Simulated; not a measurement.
# SiH2F (doublet): PBE, r2SCAN, PBE0, B3LYP, wB97M-V over vertical spin and charge gaps and displaced geometries, cc-pVDZ, part 2 of 3

Gaussian basis; cc-pVDZ, all electrons in the functionals. Earlier steps stand in the parts before.

## Step 15: PBE0, charge 0, quartet

in.yaml reads:

```yaml
crystal:
  periodic: [false, false, false]
  atoms:
    - {symbol: Si, position_ang: [0.000000, 0.000000, 0.593067]}
    - {symbol: F, position_ang: [0.000000, 0.000000, -1.006354]}
    - {symbol: H, position_ang: [0.000000, 1.321394, 1.221565]}
    - {symbol: H, position_ang: [0.000000, -1.321394, 1.221565]}
basis:
  gaussian: {orbitals: cc-pVDZ}
magnetization: {spin_polarized: true, initial_magnetization: 3}
hamiltonian: {xc: {name: PBE0}}
output: {forces: true, orbitals: {seedname: orbitals}}
```

Run with:

```bash
$ dft run in.yaml --threads 1 --pin off --events-out ev --progress --plain --max-ram 2393MiB
```

Standard output:

```text
Functional definition: PBE0
  name "PBE0"
  cite "Adamo & Barone, J. Chem. Phys. 110, 6158 (1999) doi:10.1063/1.478522"
  cite "Perdew, Burke & Ernzerhof, Phys. Rev. Lett. 77, 3865 (1996) doi:10.1103/PhysRevLett.77.3865"
  parent pbe
  parameter a = 0.25
  parameter kappa = 0.804
  parameter beta = 0.06672455060314922
  exchange = (1 - a)*pbe_x(kappa = kappa, mu = beta*pi^2/3) + a*exact_x
  correlation = pbe_c(beta = beta)
398 factors; integrals over basis functions are off by at most 1.1e-3 eV
mean field evaluation 1: about -10611.9334 eV, gradient 1.3e1 eV
mean field evaluation 2: about -10609.9421 eV, gradient 2.7e1 eV
mean field evaluation 4: about -10612.6837 eV, gradient 1.1e0 eV
mean field evaluation 8: about -10612.8390 eV, gradient 3.8e-1 eV
mean field evaluation 16: about -10612.8452 eV, gradient 1.5e-3 eV
mean field -10612.84519069 eV, -390.0148671129 hartree, gradient 4.6e-5 eV, S^2 3.757915; 2 other end points of the search recorded, 0 dependent functions left out
the calculation of the forces begins
reference -10612.84521597 eV, -390.0148680421 hartree; 14, 11 occupied and 28, 31 virtual orbitals, 398 factors
Total energy: -10612.84521597 eV, -390.0148680421 hartree
Atom 0 at     0.000000     0.000000     0.593067 Å, force     0.000000    -0.000000    -1.552834 eV/Å
Atom 1 at     0.000000     0.000000    -1.006354 Å, force    -0.000000    -0.000000    -3.359898 eV/Å
Atom 2 at     0.000000     1.321394     1.221565 Å, force    -0.000000     4.421439     2.456366 eV/Å
Atom 3 at     0.000000    -1.321394     1.221565 Å, force    -0.000000    -4.421439     2.456366 eV/Å
Dipole moment:    -0.000000     0.000000     0.306191 e Å
```

Run time: 2.7 s. Hardware: 1 thread of Arm Neoverse N1, shared host.

From the report: ⟨S²⟩ of the determinant 3.758 (pure quartet: 3.75).

From charge 0, doublet: +166.7 kcal/mol.

Orbitals, density, ELF and potential are computed afterwards from the orbital file.

Frontier orbitals at PBE0/cc-pVDZ (alpha spin), with the share of their density that lies nearest to each atom:

| orbital | energy (eV) | lies on |
| --- | --- | --- |
| HOMO-1 | -5.55 | Si1 59 %; H3, H4 about 15 % each; F2 12 % |
| HOMO | -3.36 | Si1 41 %; H3, H4 about 24 % each; F2 11 % |
| LUMO | -0.16 | Si1 28 %; H3, H4 about 26 % each; F2 21 % |

ELF in a plane through or near 4 of the atoms.

Values, 10 rows by 14 columns:
```
0.00 0.00 0.00 0.00 0.00 0.00 0.00 0.00 0.00 0.00 0.00 0.00 0.00 0.00
0.00 0.00 0.00 0.00 0.00 0.00 0.00 0.00 0.00 0.00 0.00 0.00 0.00 0.00
0.00 0.00 0.02 0.15 0.11 0.01 0.01 0.01 0.00 0.05 0.17 0.08 0.00 0.00
0.00 0.04 0.58 0.88 0.95 0.74 0.24 0.22 0.43 0.91 0.94 0.76 0.25 0.00
0.00 0.09 0.65 0.96 1.00 0.93 0.14 0.25 0.52 0.99 0.99 0.85 0.39 0.00
0.00 0.01 0.16 0.43 0.56 0.37 0.43 0.78 0.12 0.50 0.55 0.28 0.06 0.00
0.00 0.00 0.00 0.00 0.04 0.41 0.77 0.80 0.63 0.18 0.00 0.00 0.00 0.00
0.00 0.00 0.00 0.00 0.07 0.49 0.84 0.83 0.73 0.24 0.00 0.00 0.00 0.00
0.00 0.00 0.00 0.00 0.00 0.05 0.20 0.24 0.13 0.01 0.00 0.00 0.00 0.00
0.00 0.00 0.00 0.00 0.00 0.00 0.00 0.00 0.00 0.00 0.00 0.00 0.00 0.00
```
The map spans 7.8 Å across and 8.2 Å up, centred on the molecule. Atoms in the plane (x, y in Å): Si1 (0.0, 0.1), F2 (0.0, -1.5), H3 (1.3, 0.7), H4 (-1.3, 0.7).

On the surface of density 0.002 e/bohr³ the electrostatic potential runs from -0.83 V near F2 to 1.98 V near H3.

The spin density lies nearest to Si1 35 %; H3, H4 about 27 % each; F2 11 %.

## Step 16: PBE0, charge 1, singlet

Edit in.yaml of step 15 so:

```diff
@@ -9,3 +9,3 @@
   gaussian: {orbitals: cc-pVDZ}
-magnetization: {spin_polarized: true, initial_magnetization: 3}
+total_charge: 1
 hamiltonian: {xc: {name: PBE0}}
```

The command is unchanged.

Standard output, shortened:

```text
Functional definition: PBE0
  name "PBE0"
  cite "Adamo & Barone, J. Chem. Phys. 110, 6158 (1999) doi:10.1063/1.478522"
  cite "Perdew, Burke & Ernzerhof, Phys. Rev. Lett. 77, 3865 (1996) doi:10.1103/PhysRevLett.77.3865"
  parent pbe
[...]
398 factors; integrals over basis functions are off by at most 1.1e-3 eV
[...]
Total energy: -10612.44535429 eV, -390.0001733965 hartree
Atom 0 at     0.000000     0.000000     0.593067 Å, force     0.000000    -0.000000    -0.531358 eV/Å
Atom 1 at     0.000000     0.000000    -1.006354 Å, force    -0.000000     0.000000     0.310888 eV/Å
Atom 2 at     0.000000     1.321394     1.221565 Å, force    -0.000000     0.332902     0.110235 eV/Å
Atom 3 at     0.000000    -1.321394     1.221565 Å, force    -0.000000    -0.332902     0.110235 eV/Å
Dipole moment:    -0.000000     0.000000     0.850928 e Å
```

Wall time 1.1 s (1 thread of Arm Neoverse N1, shared host).

From charge 0, doublet: +175.9 kcal/mol.

## Step 17: PBE0, charge 1, triplet

Edit in.yaml of step 16 so:

```diff
@@ -10,3 +10,4 @@
 total_charge: 1
+magnetization: {spin_polarized: true, initial_magnetization: 2}
 hamiltonian: {xc: {name: PBE0}}
-output: {forces: true, orbitals: {seedname: orbitals}}
+output: {orbitals: {seedname: orbitals}}
```

Same command.

Standard output, shortened:

```text
Functional definition: PBE0
  name "PBE0"
  cite "Adamo & Barone, J. Chem. Phys. 110, 6158 (1999) doi:10.1063/1.478522"
  cite "Perdew, Burke & Ernzerhof, Phys. Rev. Lett. 77, 3865 (1996) doi:10.1103/PhysRevLett.77.3865"
  parent pbe
[...]
398 factors; integrals over basis functions are off by at most 1.1e-3 eV
[...]
mean field -10606.97954928 eV, -389.7993087671 hartree, gradient 7.8e-5 eV, S^2 2.005980; 0 other end points of the search recorded, 0 dependent functions left out
reference -10606.97957215 eV, -389.7993096075 hartree; 13, 11 occupied and 29, 31 virtual orbitals, 398 factors
Total energy: -10606.97957215 eV, -389.7993096075 hartree
```

Wall time 1.9 s (1 thread of Arm Neoverse N1, shared host).

From the report: ⟨S²⟩ of the determinant 2.006 (pure triplet: 2.00).

From charge 0, doublet: +301.9 kcal/mol.

## Step 18: PBE0, displaced geometry v1

in.yaml reads:

```yaml
crystal:
  periodic: [false, false, false]
  atoms:
    - {symbol: Si, position_ang: [0.000497, 0.005763, 0.598978]}
    - {symbol: F, position_ang: [-0.000336, -0.010379, -1.011596]}
    - {symbol: H, position_ang: [0.047628, 1.370325, 1.173710]}
    - {symbol: H, position_ang: [-0.055149, -1.335278, 1.203512]}
basis:
  gaussian: {orbitals: cc-pVDZ}
magnetization: {spin_polarized: true, initial_magnetization: 1}
hamiltonian: {xc: {name: PBE0}}
output: {forces: true, orbitals: {seedname: orbitals}}
```

The command is unchanged.

Standard output:

```text
Functional definition: PBE0
  name "PBE0"
  cite "Adamo & Barone, J. Chem. Phys. 110, 6158 (1999) doi:10.1063/1.478522"
  cite "Perdew, Burke & Ernzerhof, Phys. Rev. Lett. 77, 3865 (1996) doi:10.1103/PhysRevLett.77.3865"
  parent pbe
  parameter a = 0.25
  parameter kappa = 0.804
  parameter beta = 0.06672455060314922
  exchange = (1 - a)*pbe_x(kappa = kappa, mu = beta*pi^2/3) + a*exact_x
  correlation = pbe_c(beta = beta)
398 factors; integrals over basis functions are off by at most 1.0e-3 eV
mean field evaluation 1: about -10618.9587 eV, gradient 1.9e1 eV
mean field evaluation 2: about -10617.4058 eV, gradient 3.0e1 eV
mean field evaluation 4: about -10620.0111 eV, gradient 1.1e0 eV
mean field evaluation 8: about -10620.0881 eV, gradient 7.7e-2 eV
mean field evaluation 16: about -10620.0882 eV, gradient 1.4e-5 eV
mean field -10620.08821606 eV, -390.2810433857 hartree, gradient 1.4e-5 eV, S^2 0.756946; 0 other end points of the search recorded, 0 dependent functions left out
the calculation of the forces begins
reference -10620.08823821 eV, -390.2810441999 hartree; 13, 12 occupied and 29, 30 virtual orbitals, 398 factors
Total energy: -10620.08823821 eV, -390.2810441999 hartree
Atom 0 at     0.000497     0.005763     0.598978 Å, force     0.048588     0.185264     1.289818 eV/Å
Atom 1 at    -0.000336    -0.010379    -1.011596 Å, force    -0.011688    -0.021323    -1.481243 eV/Å
Atom 2 at     0.047628     1.370325     1.173710 Å, force    -0.021644    -0.175401     0.064037 eV/Å
Atom 3 at    -0.055149    -1.335278     1.203512 Å, force    -0.015256     0.011460     0.127388 eV/Å
Dipole moment:    -0.002867     0.001543     0.318053 e Å
```

Run time: 2 s. Hardware: 1 thread of Arm Neoverse N1, shared host.

From the report: ⟨S²⟩ of the determinant 0.757 (pure doublet: 0.75).

From charge 0, doublet: -0.3 kcal/mol.

Orbitals, density, ELF and potential are computed afterwards from the orbital file.

Frontier orbitals at PBE0/cc-pVDZ (alpha spin), with the share of their density that lies nearest to each atom:

| orbital | energy (eV) | lies on |
| --- | --- | --- |
| HOMO | -5.14 | Si1 61 %; H3, H4 about 14 % each; F2 12 % |
| LUMO | -0.49 | Si1 38 %; H3, H4 about 24 % each; F2 13 % |

ELF in a plane through or near 4 of the atoms.

Ten even steps from '0' (0.00) to '9' (1.00):
```
0000000000000000000000000000
0000000000000000000000000000
0000000000000000000000000000
0000000000011221000000000000
0000000000246665420000000000
0000000002578888742000000000
0000000002578338751000000000
0000000001367777520000000000
0000000100122112211111000000
0000147887612773268887510000
0000379999924754499999830000
0000599999981222799999950000
0000489999996225999999940000
0000269999984113799999620000
0000015788630000258874100000
0000000111000000001100000000
0000000000000000000000000000
0000000000000000000000000000
0000000000000000000000000000
0000000000000000000000000000
```
The map spans 7.9 Å across and 8.2 Å up, centred on the molecule. Atoms in the plane (x, y in Å): Si1 (0.0, -0.1), F2 (0.0, 1.5), H3 (1.4, -0.7), H4 (-1.3, -0.7).

On the surface of density 0.002 e/bohr³ the electrostatic potential runs from -0.95 V near F2 to 1.63 V near H3.

The spin density lies nearest to Si1 61 %; H3, H4 about 15 % each; F2 10 %.

## Step 19: PBE0, displaced geometry v2

in.yaml reads:

```yaml
crystal:
  periodic: [false, false, false]
  atoms:
    - {symbol: Si, position_ang: [0.065713, -0.001118, 0.588067]}
    - {symbol: F, position_ang: [-0.099161, 0.007256, -0.999760]}
    - {symbol: H, position_ang: [-0.022541, 1.296226, 1.219979]}
    - {symbol: H, position_ang: [0.060568, -1.401832, 1.238193]}
basis:
  gaussian: {orbitals: cc-pVDZ}
magnetization: {spin_polarized: true, initial_magnetization: 1}
hamiltonian: {xc: {name: PBE0}}
output: {forces: true, orbitals: {seedname: orbitals}}
```

Launched as before.

Standard output:

```text
Functional definition: PBE0
  name "PBE0"
  cite "Adamo & Barone, J. Chem. Phys. 110, 6158 (1999) doi:10.1063/1.478522"
  cite "Perdew, Burke & Ernzerhof, Phys. Rev. Lett. 77, 3865 (1996) doi:10.1103/PhysRevLett.77.3865"
  parent pbe
  parameter a = 0.25
  parameter kappa = 0.804
  parameter beta = 0.06672455060314922
  exchange = (1 - a)*pbe_x(kappa = kappa, mu = beta*pi^2/3) + a*exact_x
  correlation = pbe_c(beta = beta)
398 factors; integrals over basis functions are off by at most 1.2e-3 eV
mean field evaluation 1: about -10618.9396 eV, gradient 1.8e1 eV
mean field evaluation 2: about -10617.4808 eV, gradient 2.9e1 eV
mean field evaluation 4: about -10619.9814 eV, gradient 1.2e0 eV
mean field evaluation 8: about -10620.0582 eV, gradient 8.7e-2 eV
mean field evaluation 16: about -10620.0583 eV, gradient 1.1e-4 eV
mean field -10620.05831772 eV, -390.2799446421 hartree, gradient 7.6e-6 eV, S^2 0.756247; 0 other end points of the search recorded, 0 dependent functions left out
the calculation of the forces begins
reference -10620.05833985 eV, -390.2799454553 hartree; 13, 12 occupied and 29, 30 virtual orbitals, 398 factors
Total energy: -10620.05833985 eV, -390.2799454553 hartree
Atom 0 at     0.065713    -0.001118     0.588067 Å, force     1.182697    -1.563990     2.103113 eV/Å
Atom 1 at    -0.099161     0.007256    -0.999760 Å, force    -0.473755    -0.009362    -1.964029 eV/Å
Atom 2 at    -0.022541     1.296226     1.219979 Å, force    -0.385483     0.534809     0.314905 eV/Å
Atom 3 at     0.060568    -1.401832     1.238193 Å, force    -0.323458     1.038543    -0.453989 eV/Å
Dipole moment:    -0.036950     0.008547     0.289449 e Å
```

Run time: 2.2 s. Hardware: 1 thread of Arm Neoverse N1, shared host.

From the report: ⟨S²⟩ of the determinant 0.756 (pure doublet: 0.75).

From charge 0, doublet: +0.3 kcal/mol.

The fields below are evaluated on a grid from the run's orbitals.

Frontier orbitals at PBE0/cc-pVDZ (alpha spin), with the share of their density that lies nearest to each atom:

| orbital | energy (eV) | lies on |
| --- | --- | --- |
| HOMO-1 | -10.25 | H4 41 %; H3 31 %; F2 19 % |
| HOMO | -5.15 | Si1 59 %; H3, H4 about 14 % each; F2 13 % |
| LUMO | -0.53 | Si1 37 %; H3, H4 about 23 % each; F2 17 % |

ELF in a plane through or near 4 of the atoms.

Ten even steps from ' ' (0.00) to '@' (1.00):
```
                                                        
                                                        
                                                        
                          ..::::....                    
                      ..--++******++--..                
                      ::==##%%%%%%##++--..              
                      ::++####--**%%##==..              
            ::--::    ..==##%%**##%%**--..              
        ..++%%@@@@##==::....::++**++--..                
        ==%%@@@@@@@@@@--..##++....::..                  
      ..**@@@@@@@@@@@@==--####::::##**++==..            
        ++@@@@@@@@@@@@**..  ::==%%@@@@@@@@==..          
        ::**@@@@@@@@##==::--##@@@@@@@@@@@@**..          
          ..==****==..    ::##@@@@@@@@@@@@++..          
                            ==%%@@@@@@@@%%::            
                            ..++##%%%%##==              
                                ..::....                
                                                        
                                                        
                                                        
```
The map spans 8.3 Å across and 8.1 Å up, centred on the molecule. Atoms in the plane (x, y in Å): Si1 (0.0, -0.1), F2 (0.5, 1.4), H3 (1.0, -1.1), H4 (-1.5, -0.3).

On the surface of density 0.002 e/bohr³ the electrostatic potential runs from -0.88 V near F2 to 1.50 V near H3.

The spin density lies nearest to Si1 60 %; H3, H4 about 15 % each; F2 11 %.

## Step 20: B3LYP, charge 0, doublet

in.yaml reads:

```yaml
crystal:
  periodic: [false, false, false]
  atoms:
    - {symbol: Si, position_ang: [0.000000, 0.000000, 0.593067]}
    - {symbol: F, position_ang: [0.000000, 0.000000, -1.006354]}
    - {symbol: H, position_ang: [0.000000, 1.321394, 1.221565]}
    - {symbol: H, position_ang: [0.000000, -1.321394, 1.221565]}
basis:
  gaussian: {orbitals: cc-pVDZ}
magnetization: {spin_polarized: true, initial_magnetization: 1}
hamiltonian: {xc: {name: B3LYP}}
```

The command is unchanged.

Standard output, shortened:

```text
Functional definition: B3LYP
  name "B3LYP"
  cite "Stephens, Devlin, Chabalowski & Frisch, J. Phys. Chem. 98, 11623 (1994) doi:10.1021/j100096a001"
  cite "Becke, Phys. Rev. A 38, 3098 (1988) doi:10.1103/PhysRevA.38.3098"
  cite "Lee, Yang & Parr, Phys. Rev. B 37, 785 (1988) doi:10.1103/PhysRevB.37.785"
  cite "Vosko, Wilk & Nusair, Can. J. Phys. 58, 1200 (1980) doi:10.1139/p80-159"
[...]
398 factors; integrals over basis functions are off by at most 1.1e-3 eV
[...]
mean field -10626.59720674 eV, -390.5202443815 hartree, gradient 8.5e-6 eV, S^2 0.754736; 0 other end points of the search recorded, 0 dependent functions left out
reference -10626.59739707 eV, -390.5202513758 hartree; 13, 12 occupied and 29, 30 virtual orbitals, 398 factors
Total energy: -10626.59739707 eV, -390.5202513758 hartree
```

It took 1.8 s on 1 thread of Arm Neoverse N1, shared host.

From the report: ⟨S²⟩ of the determinant 0.755 (pure doublet: 0.75).

## Step 21: B3LYP, charge 0, quartet

Edit in.yaml of step 20 so:

```diff
@@ -9,3 +9,3 @@
   gaussian: {orbitals: cc-pVDZ}
-magnetization: {spin_polarized: true, initial_magnetization: 1}
+magnetization: {spin_polarized: true, initial_magnetization: 3}
 hamiltonian: {xc: {name: B3LYP}}
```

Same command.

Standard output, shortened:

```text
Functional definition: B3LYP
  name "B3LYP"
  cite "Stephens, Devlin, Chabalowski & Frisch, J. Phys. Chem. 98, 11623 (1994) doi:10.1021/j100096a001"
  cite "Becke, Phys. Rev. A 38, 3098 (1988) doi:10.1103/PhysRevA.38.3098"
  cite "Lee, Yang & Parr, Phys. Rev. B 37, 785 (1988) doi:10.1103/PhysRevB.37.785"
  cite "Vosko, Wilk & Nusair, Can. J. Phys. 58, 1200 (1980) doi:10.1139/p80-159"
[...]
398 factors; integrals over basis functions are off by at most 1.1e-3 eV
[...]
mean field -10619.34676280 eV, -390.2537954813 hartree, gradient 9.2e-6 eV, S^2 3.757173; 2 other end points of the search recorded, 0 dependent functions left out
reference -10619.34696682 eV, -390.2538029788 hartree; 14, 11 occupied and 28, 31 virtual orbitals, 398 factors
Total energy: -10619.34696682 eV, -390.2538029788 hartree
```

Wall time 2.4 s (1 thread of Arm Neoverse N1, shared host).

From the report: ⟨S²⟩ of the determinant 3.757 (pure quartet: 3.75).

From charge 0, doublet: +167.2 kcal/mol.

## Step 22: B3LYP, charge 1, singlet

Edit in.yaml of step 21 so:

```diff
@@ -9,3 +9,3 @@
   gaussian: {orbitals: cc-pVDZ}
-magnetization: {spin_polarized: true, initial_magnetization: 3}
+total_charge: 1
 hamiltonian: {xc: {name: B3LYP}}
```

Same command.

Standard output, shortened:

```text
Functional definition: B3LYP
  name "B3LYP"
  cite "Stephens, Devlin, Chabalowski & Frisch, J. Phys. Chem. 98, 11623 (1994) doi:10.1021/j100096a001"
  cite "Becke, Phys. Rev. A 38, 3098 (1988) doi:10.1103/PhysRevA.38.3098"
  cite "Lee, Yang & Parr, Phys. Rev. B 37, 785 (1988) doi:10.1103/PhysRevB.37.785"
  cite "Vosko, Wilk & Nusair, Can. J. Phys. 58, 1200 (1980) doi:10.1139/p80-159"
[...]
398 factors; integrals over basis functions are off by at most 1.1e-3 eV
[...]
mean field -10619.04456517 eV, -390.2426899231 hartree, gradient 4.0e-5 eV, S^2 0.000000; 0 other end points of the search recorded, 0 dependent functions left out
reference -10619.04473146 eV, -390.2426960340 hartree; 12, 12 occupied and 30, 30 virtual orbitals, 398 factors
Total energy: -10619.04473146 eV, -390.2426960340 hartree
```

Wall time 0.9 s (1 thread of Arm Neoverse N1, shared host).

From charge 0, doublet: +174.2 kcal/mol.

## Step 23: B3LYP, charge 1, triplet

Edit in.yaml of step 22 so:

```diff
@@ -10,2 +10,3 @@
 total_charge: 1
+magnetization: {spin_polarized: true, initial_magnetization: 2}
 hamiltonian: {xc: {name: B3LYP}}
```

Same command.

Standard output, shortened:

```text
Functional definition: B3LYP
  name "B3LYP"
  cite "Stephens, Devlin, Chabalowski & Frisch, J. Phys. Chem. 98, 11623 (1994) doi:10.1021/j100096a001"
  cite "Becke, Phys. Rev. A 38, 3098 (1988) doi:10.1103/PhysRevA.38.3098"
  cite "Lee, Yang & Parr, Phys. Rev. B 37, 785 (1988) doi:10.1103/PhysRevB.37.785"
  cite "Vosko, Wilk & Nusair, Can. J. Phys. 58, 1200 (1980) doi:10.1139/p80-159"
[...]
398 factors; integrals over basis functions are off by at most 1.1e-3 eV
[...]
mean field -10613.52299043 eV, -390.0397757940 hartree, gradient 2.1e-5 eV, S^2 2.005809; 1 other end points of the search recorded, 0 dependent functions left out
reference -10613.52317702 eV, -390.0397826510 hartree; 13, 11 occupied and 29, 31 virtual orbitals, 398 factors
Total energy: -10613.52317702 eV, -390.0397826510 hartree
```

Run time: 1.9 s. Hardware: 1 thread of Arm Neoverse N1, shared host.

From the report: ⟨S²⟩ of the determinant 2.006 (pure triplet: 2.00).

From charge 0, doublet: +301.5 kcal/mol.

## Step 24: B3LYP, displaced geometry v1

in.yaml reads:

```yaml
crystal:
  periodic: [false, false, false]
  atoms:
    - {symbol: Si, position_ang: [0.000497, 0.005763, 0.598978]}
    - {symbol: F, position_ang: [-0.000336, -0.010379, -1.011596]}
    - {symbol: H, position_ang: [0.047628, 1.370325, 1.173710]}
    - {symbol: H, position_ang: [-0.055149, -1.335278, 1.203512]}
basis:
  gaussian: {orbitals: cc-pVDZ}
magnetization: {spin_polarized: true, initial_magnetization: 1}
hamiltonian: {xc: {name: B3LYP}}
```

Launched as before.

Standard output, shortened:

```text
Functional definition: B3LYP
  name "B3LYP"
  cite "Stephens, Devlin, Chabalowski & Frisch, J. Phys. Chem. 98, 11623 (1994) doi:10.1021/j100096a001"
  cite "Becke, Phys. Rev. A 38, 3098 (1988) doi:10.1103/PhysRevA.38.3098"
  cite "Lee, Yang & Parr, Phys. Rev. B 37, 785 (1988) doi:10.1103/PhysRevB.37.785"
  cite "Vosko, Wilk & Nusair, Can. J. Phys. 58, 1200 (1980) doi:10.1139/p80-159"
[...]
398 factors; integrals over basis functions are off by at most 1.0e-3 eV
[...]
mean field -10626.61131534 eV, -390.5207628630 hartree, gradient 7.1e-5 eV, S^2 0.754916; 0 other end points of the search recorded, 0 dependent functions left out
reference -10626.61150488 eV, -390.5207698285 hartree; 13, 12 occupied and 29, 30 virtual orbitals, 398 factors
Total energy: -10626.61150488 eV, -390.5207698285 hartree
```

It took 1.8 s on 1 thread of Arm Neoverse N1, shared host.

From the report: ⟨S²⟩ of the determinant 0.755 (pure doublet: 0.75).

From charge 0, doublet: -0.3 kcal/mol.

## Step 25: B3LYP, displaced geometry v2

in.yaml reads:

```yaml
crystal:
  periodic: [false, false, false]
  atoms:
    - {symbol: Si, position_ang: [0.065713, -0.001118, 0.588067]}
    - {symbol: F, position_ang: [-0.099161, 0.007256, -0.999760]}
    - {symbol: H, position_ang: [-0.022541, 1.296226, 1.219979]}
    - {symbol: H, position_ang: [0.060568, -1.401832, 1.238193]}
basis:
  gaussian: {orbitals: cc-pVDZ}
magnetization: {spin_polarized: true, initial_magnetization: 1}
hamiltonian: {xc: {name: B3LYP}}
```

Same command.

Standard output, shortened:

```text
Functional definition: B3LYP
  name "B3LYP"
  cite "Stephens, Devlin, Chabalowski & Frisch, J. Phys. Chem. 98, 11623 (1994) doi:10.1021/j100096a001"
  cite "Becke, Phys. Rev. A 38, 3098 (1988) doi:10.1103/PhysRevA.38.3098"
  cite "Lee, Yang & Parr, Phys. Rev. B 37, 785 (1988) doi:10.1103/PhysRevB.37.785"
  cite "Vosko, Wilk & Nusair, Can. J. Phys. 58, 1200 (1980) doi:10.1139/p80-159"
[...]
398 factors; integrals over basis functions are off by at most 1.2e-3 eV
[...]
mean field -10626.58188212 eV, -390.5196812121 hartree, gradient 6.0e-5 eV, S^2 0.754381; 0 other end points of the search recorded, 0 dependent functions left out
reference -10626.58207188 eV, -390.5196881856 hartree; 13, 12 occupied and 29, 30 virtual orbitals, 398 factors
Total energy: -10626.58207188 eV, -390.5196881856 hartree
```

Wall time 1.8 s (1 thread of Arm Neoverse N1, shared host).

From the report: ⟨S²⟩ of the determinant 0.754 (pure doublet: 0.75).

From charge 0, doublet: +0.4 kcal/mol.

[end of part 2 of 3]
